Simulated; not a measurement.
In plane-wave PAW PBEsol, Sn in the diamond structure (Fd-3m) relaxes to a = 6.541 Å. Sn has 4 nearest neighbours from 2.83 Å (tetrahedral).

Electronic character: metallic (no gap).

An equation-of-state fit gives a bulk modulus of 41.3 GPa. The relaxed-ion elastic constants in GPa are C11 = 61.7, C12 = 31.3, C44 = 26.7. The elastic constants imply a Debye temperature near 197 K.

Measured, for comparison: gap (eV) 0.00 [temperature not stated; as given in arXiv:1807.05623] against 0.00 (no spin–orbit coupling); a (Å) 6.477 [static lattice; 0 K; as given in Daniel Mejia-Rodriguez, S. B. Trickey, Physical review. B. (2018), arXiv:1807.09216] against 6.541; B₀ (GPa) 42.8 [static lattice; 0 K; as given in Daniel Mejia-Rodriguez, S. B. Trickey, Physical review. B. (2018), arXiv:1807.09216] against 41.3. The calculation is for a static lattice.

This is a known low-temperature phase of the composition, computed here at zero pressure and temperature. Symmetry was held in the PBEsol relaxation; its stability against distortions is not shown here. As this level gives no gap, shear constants depend on the k-mesh and smearing (Fermi–Dirac, 0.1 eV here). Spin–orbit coupling is left out wherever it is not named.

Potentials: the later of the program's two PAW sets.
